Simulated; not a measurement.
SiNi₃ (Cu3Au type, Pm-3m) is relaxed with DFT-PBE with PAW potentials. What lattice parameters of the conventional cell result?

a = 3.506 Å.

Is it a metal or does it have a gap at this level?

No gap at this level.

Measured, for comparison: a (Å) 3.510 [temperature not stated; as given in Metallic Nickel Silicides: Experiments and Theory for NiSi and First Principles Calculations for Other Phases, arXiv:1602.05840] against 3.506. The calculation is for a static lattice.

Symmetry was held in the PBE relaxation. The run is not spin-polarised.

Potentials: the later of the program's two PAW sets.
